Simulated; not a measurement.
**Al, first-principles data**

Al:
```
CELL_PARAMETERS angstrom
      0.00000     1.99601     1.99601
      1.99601     0.00000     1.99601
      1.99601     1.99601     0.00000
ATOMIC_POSITIONS crystal
  Al 0.00000 0.00000 0.00000
```

Space group Fm-3m (No. 225), fcc (Cu type); conventional cell a = b = c = 3.9920 Å, α = β = γ = 90.00°.

Method: r²SCAN in a plane-wave PAW code. Geometry: relaxed at this level of theory. Other levels are named where they apply.

### Cell and energy

```
Quantity             Result
---------------  ----------
Volume per atom    15.90 Å³
Density          2.82 g/cm³
```

### Electronic structure

```
Quantity                                                                     Value
------------------------------------  --------------------------------------------
Electronic character                                             metallic (no gap)
Density of states at the Fermi level  0.34 states/eV per atom (mean over ±0.08 eV)
```

### Mechanics

```
Quantity                                                                      Result
--------------------------------------------  --------------------------------------
Bulk modulus (Birch–Murnaghan fit)                                          91.7 GPa
Pressure derivative B′                                                           4.6
Elastic constants (relaxed ions, GPa)              C11 = 142, C12 = 68.2, C44 = 45.6
Mechanical stability                          stable (all eigenvalues of C positive)
Hill bulk and shear moduli                                         92.7 and 41.8 GPa
Young's modulus                                                              109 GPa
Poisson's ratio                                                                 0.30
Debye temperature from the elastic constants                                   509 K
```

Measured values beside these (the calculation is for a static lattice, so differences also hold thermal and zero-point effects unless the basis says static lattice):

| quantity | measured | r²SCAN | basis and source |
|---|---|---|---|
| a (Å) | 4.018 | 3.992 | static lattice; 0 K; static lattice: zero-point anharmonic expansion removed; as given in Daniel Mejia-Rodriguez, S. B. Trickey, Physical review. B. (2018), arXiv:1807.09216 |
| B₀ (GPa) | 80.8 | 91.7 | static lattice; 0 K; corrected for temperature and zero-point phonon effects; as given in H. Levämäki, M. P. J. Punkkinen, K. Kokko et al., Physical Review B (2014), arXiv:1402.3671 |
| C11 (GPa) | 114 | 142 | 0 K or low temperature; 0 K; low-temperature values given for 0 K; zero-point effects included; as given in Changle Li, Song Lu, Levente Vitos, Scripta Materialia (2021), arXiv:2102.01972 |
| C12 (GPa) | 61.9 | 68.2 | 0 K or low temperature; 0 K; low-temperature values given for 0 K; zero-point effects included; as given in Changle Li, Song Lu, Levente Vitos, Scripta Materialia (2021), arXiv:2102.01972 |
| C44 (GPa) | 31.6 | 45.6 | 0 K or low temperature; 0 K; low-temperature values given for 0 K; zero-point effects included; as given in Changle Li, Song Lu, Levente Vitos, Scripta Materialia (2021), arXiv:2102.01972 |

The cell was relaxed with r²SCAN under the symmetry of its start. As this level gives no gap, shear constants depend on the k-mesh and smearing (Fermi–Dirac, 0.1 eV here).

Potentials: the later of the program's two PAW sets.
